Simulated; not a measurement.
According to DFT-r²SCAN with PAW potentials, Na in the bcc (W type) structure (Im-3m) relaxes to a = 4.224 Å.

Electronic character: metallic (no gap).

An equation-of-state fit gives a bulk modulus of 7.7 GPa. The relaxed-ion elastic constants in GPa are C11 = 8.7, C12 = 7.2, C44 = 6.3. The elastic constants imply a Debye temperature near 167 K. The phonon dispersion is stable (no imaginary branch).

Measured, for comparison: a (Å) 4.214 [static lattice; 0 K; as given in Daniel Mejia-Rodriguez, S. B. Trickey, Physical review. B. (2018), arXiv:1807.09216] against 4.224; B₀ (GPa) 7.9 [static lattice; 0 K; as given in Daniel Mejia-Rodriguez, S. B. Trickey, Physical review. B. (2018), arXiv:1807.09216] against 7.7; C11 (GPa) 8.2 [temperature not stated; as given in arXiv:1601.06701] against 8.7. The calculation is for a static lattice.

The cell was relaxed with r²SCAN under the symmetry of its start. As this level gives no gap, shear constants depend on the k-mesh and smearing (Fermi–Dirac, 0.1 eV here). As this level gives no gap, phonon frequencies hold no LO–TO term and depend on the k-mesh and smearing (Fermi–Dirac, 0.1 eV here).

Potentials: the later of the program's two PAW sets.
